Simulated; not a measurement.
We consider zinc-blende InSb, described by Hartree–Fock (plane waves, PAW).

Total energies, extrapolated to zero smearing (they compare only within this program, potentials and cutoff):

```tsv
system	energy (eV/atom)
zinc-blende InSb, relaxed	-5982.0227
body-centred tetragonal In	-5538.8588
rhombohedral A7 Sb (layers moved far apart on relaxing)	-6423.7854
```

Question: Work out the formation enthalpy per atom.

Answer: ΔH_f ≈ ΔE = -5982.0227 − [1 × (-5538.8588) + 1 × (-6423.7854)]/2 = -0.701 eV/atom (0 K, no vibrations). The reference value is -0.16 eV/atom (measured, 298 K, not corrected to a static lattice; as tabulated in Zhang et al. (2018), doi:10.1038/s41524-018-0065-z), a difference of -0.541 eV/atom.

Hartree–Fock lacks dispersion, and its relaxed Sb is a stack of widely separated layers (c = 23.9 Å) with a gap of 6.6 eV, unlike real Sb, a compact semimetal. The formation enthalpy above is taken against this state.

Spin–orbit coupling is left out; its size isn't shown.

The PAW data were made under PBE.
